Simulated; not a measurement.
# Al2O+ (doublet): from Hartree-Fock to the top rungs, cc-pVDZ, part 2 of 2

Gaussian basis; cc-pVDZ, core rule «outside noble gas», up to 11 orbitals frozen.

**7. CCSDT(Q) on ROHF**

in.yaml reads:

```yaml
crystal:
  periodic: [false, false, false]
  atoms:
    - {symbol: Al, position_ang: [0.000000, 0.000000, 1.699100]}
    - {symbol: O, position_ang: [0.000000, 0.000000, 0.000000]}
    - {symbol: Al, position_ang: [0.000000, 0.000000, -1.699100]}
basis:
  gaussian: {orbitals: cc-pVDZ}
total_charge: 1
magnetization: {spin_polarized: false, initial_magnetization: 1}
correlation: {method: ccsdt_q, electrons: outside_noble_gas}
```

Launch:

```sh
> dft run in.yaml --threads 1 --pin off --events-out ev --progress --plain --max-ram 2393MiB
```

Output:

```text
Functional definition: HF
  name "HF"
  cite "Fock, Z. Phys. 61, 126 (1930) doi:10.1007/BF01340294"
  parent pbe
  exchange = exact_x
  correlation = 0
907 factors; integrals over basis functions are off by at most 1.9e-7 eV
mean field evaluation 1: about -15185.1228 eV, gradient 7.7e1 eV
mean field evaluation 2: about -15185.1264 eV, gradient 7.7e1 eV
mean field evaluation 4: about -15197.6526 eV, gradient 8.9e0 eV
mean field evaluation 8: about -15197.9039 eV, gradient 2.1e-3 eV
mean field evaluation 16: about -15197.9039 eV, gradient 3.2e-5 eV
mean field evaluation 32: about -15198.0461 eV, gradient 2.8e-6 eV
mean field evaluation 64: about -15195.5628 eV, gradient 1.8e-6 eV
mean field evaluation 96: about -15195.5213 eV, gradient 2.6e0 eV
mean field evaluation 128: about -15195.5632 eV, gradient 4.6e-1 eV
mean field evaluation 160: about -15184.4463 eV, gradient 4.8e-1 eV
mean field evaluation 192: about -15184.3352 eV, gradient 4.5e-1 eV
mean field evaluation 224: about -15197.9039 eV, gradient 2.9e-2 eV
mean field evaluation 256: about -15196.8887 eV, gradient 2.0e-2 eV
mean field evaluation 288: about -15191.8751 eV, gradient 1.4e-2 eV
mean field evaluation 320: about -15195.5628 eV, gradient 1.6e-3 eV
mean field evaluation 352: about -15187.3044 eV, gradient 3.6e1 eV
mean field evaluation 384: about -15188.2481 eV, gradient 2.3e-4 eV
mean field -15198.04611958 eV, -558.5178932888 hartree, gradient 2.8e-6 eV, S^2 0.750000; 9 other end points of the search recorded, 0 dependent functions left out
mean field evaluation 416: about -15197.8839 eV, gradient 4.4e0 eV
mean field evaluation 448: about -15195.5518 eV, gradient 2.8e0 eV
mean field evaluation 480: about -15191.4418 eV, gradient 2.1e0 eV
determinant -15198.04611958 eV, -558.5178932888 hartree, with singles and doubles -15205.46627754 eV, -558.7905790643 hartree
determinant -15197.90390013 eV, -558.5126668206 hartree, with singles and doubles -15205.52329594 eV, -558.7926744520 hartree
determinant -15196.88865678 eV, -558.4753573156 hartree, with singles and doubles -15204.42525200 eV, -558.7523220813 hartree
determinant -15195.56281205 eV, -558.4266334203 hartree, with singles and doubles -15202.40164573 eV, -558.6779559226 hartree
determinant -15198.04611958 eV, -558.5178932888 hartree, with singles and doubles -15205.49570622 eV, -558.7916605485 hartree
determinant -15197.90390013 eV, -558.5126668206 hartree, with singles and doubles -15205.52192783 eV, -558.7926241747 hartree
mean field evaluation 512: about -15197.9039 eV, gradient 9.9e-7 eV
11 core orbitals not correlated: weight in the atoms' cores, before any rotation towards them, 1.000 or more for the frozen orbitals, at most 0.000 for the correlated occupied ones
reference -15197.90390013 eV, -558.5126668206 hartree; 6, 5 occupied and 33, 34 virtual orbitals, 907 factors
second order -7.19024780 eV of doubles, -0.08453634 eV of singles
cycle   1  -7.07552218 eV  change   -6.4e-1 eV  update   9.9e-2
cycle   2  -7.51750567 eV  change   -4.4e-1 eV  update   5.4e-2
cycle   3  -7.72588146 eV  change   -2.1e-1 eV  update   3.5e-2
cycle   4  -7.92932844 eV  change   -2.0e-1 eV  update   1.9e-2
cycle   5  -7.92599311 eV  change    3.3e-3 eV  update   7.0e-3
cycle   6  -7.92857031 eV  change   -2.6e-3 eV  update   2.9e-3
cycle   7  -7.93321633 eV  change   -4.6e-3 eV  update   1.4e-3
cycle   8  -7.93234930 eV  change    8.7e-4 eV  update   6.0e-4
cycle   9  -7.93222384 eV  change    1.3e-4 eV  update   3.2e-4
cycle  10  -7.93280248 eV  change   -5.8e-4 eV  update   1.5e-4
cycle  11  -7.93269297 eV  change    1.1e-4 eV  update   8.1e-5
cycle  12  -7.93265346 eV  change    4.0e-5 eV  update   3.5e-5
cycle  13  -7.93263887 eV  change    1.5e-5 eV  update   1.9e-5
cycle  14  -7.93266099 eV  change   -2.2e-5 eV  update   9.9e-6
cycle  15  -7.93266651 eV  change   -5.5e-6 eV  update   4.4e-6
cycle  16  -7.93266322 eV  change    3.3e-6 eV  update   2.5e-6
cycle  17  -7.93266158 eV  change    1.6e-6 eV  update   1.2e-6
cycle  18  -7.93266192 eV  change   -3.3e-7 eV  update   6.4e-7
cycle  19  -7.93266319 eV  change   -1.3e-6 eV  update   2.5e-7
cycle  20  -7.93266324 eV  change   -5.6e-8 eV  update   1.4e-7
cycle  21  -7.93266326 eV  change   -1.5e-8 eV  update   8.2e-8
perturbative correction -0.02972697 eV, -0.0010924461 hartree
WARN: these amplitudes may be one of several solutions (largest doubles amplitude 0.09, level shift 4.48 eV)
Total energy: -15205.86629036 eV, -558.8052792645 hartree
```

It took 75 s on 1 thread of Arm Neoverse V1, shared host; peak memory 0.58 GiB.

From the report: correlation -7.9624 eV; T1 0.030; largest double amplitude 0.09. The report flags that the cluster equations may have other roots.

**8. CCSDT(Q) on UHF**

in.yaml: that of step 7 with these lines changed.

```diff
@@ -9,3 +9,3 @@
 total_charge: 1
-magnetization: {spin_polarized: false, initial_magnetization: 1}
+magnetization: {spin_polarized: true, initial_magnetization: 1}
 correlation: {method: ccsdt_q, electrons: outside_noble_gas}
```

Same command.

Output:

```text
Functional definition: HF
  name "HF"
  cite "Fock, Z. Phys. 61, 126 (1930) doi:10.1007/BF01340294"
  parent pbe
  exchange = exact_x
  correlation = 0
907 factors; integrals over basis functions are off by at most 1.9e-7 eV
mean field evaluation 1: about -15185.1372 eV, gradient 5.6e1 eV
mean field evaluation 2: about -15185.1409 eV, gradient 5.6e1 eV
mean field evaluation 4: about -15197.8839 eV, gradient 4.4e0 eV
mean field evaluation 8: about -15198.0921 eV, gradient 1.3e-1 eV
mean field evaluation 16: about -15198.1051 eV, gradient 3.4e-1 eV
mean field evaluation 32: about -15198.0927 eV, gradient 7.7e-3 eV
mean field evaluation 64: about -15198.0673 eV, gradient 7.8e-1 eV
mean field evaluation 96: about -15195.5926 eV, gradient 2.2e0 eV
mean field evaluation 128: about -15195.6583 eV, gradient 6.5e-3 eV
mean field evaluation 160: about -15195.7069 eV, gradient 1.2e-2 eV
mean field evaluation 192: about -15193.3105 eV, gradient 9.2e-4 eV
mean field evaluation 224: about -15195.6583 eV, gradient 7.4e-4 eV
mean field evaluation 256: about -15191.5121 eV, gradient 9.5e-3 eV
mean field evaluation 288: about -15191.1846 eV, gradient 2.4e-1 eV
mean field evaluation 320: about -15190.7048 eV, gradient 6.8e-1 eV
mean field evaluation 352: about -15189.7672 eV, gradient 1.5e1 eV
mean field evaluation 384: about -15190.2527 eV, gradient 1.3e0 eV
mean field evaluation 416: about -15191.0415 eV, gradient 2.5e-3 eV
mean field evaluation 448: about -15190.6981 eV, gradient 4.8e-2 eV
mean field evaluation 480: about -15190.5178 eV, gradient 2.3e-1 eV
mean field evaluation 512: about -15196.9621 eV, gradient 3.3e-1 eV
mean field evaluation 544: about -15196.9639 eV, gradient 7.4e-2 eV
mean field evaluation 576: about -15193.5380 eV, gradient 2.4e-4 eV
mean field -15198.10987399 eV, -558.5202362201 hartree, gradient 1.9e-6 eV, S^2 0.775719; 13 other end points of the search recorded, 0 dependent functions left out
determinant -15198.10987399 eV, -558.5202362201 hartree, with singles and doubles -15205.49933685 eV, -558.7917939716 hartree
determinant -15198.09270313 eV, -558.5196052026 hartree, with singles and doubles -15205.53242870 eV, -558.7930100745 hartree
determinant -15196.96398482 eV, -558.4781255701 hartree, with singles and doubles -15204.42727514 eV, -558.7523964303 hartree
determinant -15195.70687355 eV, -558.4319275829 hartree, with singles and doubles -15202.08104993 eV, -558.6661742442 hartree
determinant -15195.65828077 eV, -558.4301418313 hartree, with singles and doubles -15202.40309113 eV, -558.6780090402 hartree
determinant -15198.10987399 eV, -558.5202362201 hartree, with singles and doubles -15205.51572664 eV, -558.7923962853 hartree
determinant -15198.09270313 eV, -558.5196052026 hartree, with singles and doubles -15205.53201976 eV, -558.7929950466 hartree
11 core orbitals not correlated: weight in the atoms' cores, before any rotation towards them, 1.000 or more for the frozen orbitals, at most 0.000 for the correlated occupied ones
reference -15198.09270313 eV, -558.5196052026 hartree; 6, 5 occupied and 33, 34 virtual orbitals, 907 factors
second order -7.05920812 eV of doubles, -0.00000000 eV of singles
cycle   1  -6.94688061 eV  change   -4.3e-1 eV  update   1.0e-1
cycle   2  -7.39440750 eV  change   -4.5e-1 eV  update   5.5e-2
cycle   3  -7.49701192 eV  change   -1.0e-1 eV  update   3.7e-2
cycle   4  -7.74028714 eV  change   -2.4e-1 eV  update   2.3e-2
cycle   5  -7.74540698 eV  change   -5.1e-3 eV  update   7.5e-3
cycle   6  -7.74041574 eV  change    5.0e-3 eV  update   3.6e-3
cycle   7  -7.74359786 eV  change   -3.2e-3 eV  update   1.5e-3
cycle   8  -7.74519660 eV  change   -1.6e-3 eV  update   6.6e-4
cycle   9  -7.74429294 eV  change    9.0e-4 eV  update   3.1e-4
cycle  10  -7.74447144 eV  change   -1.8e-4 eV  update   1.5e-4
cycle  11  -7.74466516 eV  change   -1.9e-4 eV  update   7.4e-5
cycle  12  -7.74464460 eV  change    2.1e-5 eV  update   3.7e-5
cycle  13  -7.74461306 eV  change    3.2e-5 eV  update   1.5e-5
cycle  14  -7.74461908 eV  change   -6.0e-6 eV  update   9.1e-6
cycle  15  -7.74463030 eV  change   -1.1e-5 eV  update   5.5e-6
cycle  16  -7.74463490 eV  change   -4.6e-6 eV  update   2.2e-6
cycle  17  -7.74463472 eV  change    1.8e-7 eV  update   1.2e-6
cycle  18  -7.74463213 eV  change    2.6e-6 eV  update   4.6e-7
cycle  19  -7.74463208 eV  change    5.0e-8 eV  update   2.1e-7
cycle  20  -7.74463211 eV  change   -2.2e-8 eV  update   1.1e-7
perturbative correction -0.03586848 eV, -0.0013181424 hartree
WARN: these amplitudes may be one of several solutions (largest doubles amplitude 0.09, level shift 2.88 eV)
Total energy: -15205.87320371 eV, -558.8055333255 hartree
```

Run time: 63 s. Hardware: 1 thread of Arm Neoverse V1, shared host; peak memory 0.47 GiB.

From the report: ⟨S²⟩ of the determinant 0.803 (pure doublet: 0.75); correlation -7.7805 eV; T1 0.027; largest double amplitude 0.09. The report flags that the cluster equations may have other roots.

**9. All levels against the top one**

No level here is safe as a reference; RCCSDT(Q) serves as a yardstick only. Rows without a time come out of other runs: HF, MP2 and CCSD of CCSD(T), CCSDT of CCSDT(Q). The times of RCCSD(T), UCCSD(T) include forces.

Differences are taken before rounding.

```
   method  energy from the lowest ROHF (meV)  from RCCSDT(Q) (meV)   time
      UHF                             -63.8               +7756.6  1.7 s
     RMP2                           -7132.5                +687.8       
     UMP2                           -7105.8                +714.6       
     CISD                           -6693.0               +1127.3  3.2 s
    RCCSD                           -7475.8                +344.6       
    UCCSD                           -7485.9                +334.5       
 RCCSD(T)                           -7769.0                 +51.4   12 s
 UCCSD(T)                           -7767.1                 +53.3   13 s
  BCCD(T)                           -7771.7                 +48.6  9.5 s
   RCCSDT                           -7790.6                 +29.7       
   UCCSDT                           -7791.4                 +29.0       
RCCSDT(Q)                           -7820.4                     0   75 s
UCCSDT(Q)                           -7827.3                  -6.9   63 s
```

Among the levels timed on like hardware and quicker than the yardstick, those that no quicker one beats, quickest first: UHF (1.7 s, +7756.6 meV); CISD (3.2 s, +1127.3 meV); BCCD(T) (9.5 s, +48.6 meV); UCCSDT(Q) (63 s, -6.9 meV).


The program flags RCCSD(T), UCCSD(T), BCCD(T), RCCSDT(Q), UCCSDT(Q) as in doubt (see the logs), so the zero of the table is itself unsure.

**10. Results**

This closing draws on all 2 parts.

| quantity | value |
| --- | --- |
| RCCSDT(Q) from the ROHF energy | -7.8204 eV |
| RMP2 from RCCSDT(Q) | +687.8 meV |
| UMP2 from RCCSDT(Q) | +714.6 meV |
| RCCSD from RCCSDT(Q) | +344.6 meV |
| RCCSD(T) from RCCSDT(Q) | +51.4 meV |
| UCCSD(T) from RCCSDT(Q) | +53.3 meV |
| UCCSDT(Q) from RCCSDT(Q) | -6.9 meV |
| T1 diagnostic | 0.030 |

In words: RCCSD(T) lands +51.4 meV from the yardstick (0.7 % of the correlation energy). Coupled cluster took another determinant than the lowest Hartree-Fock one. Warnings: coupled cluster took another determinant than the lowest.

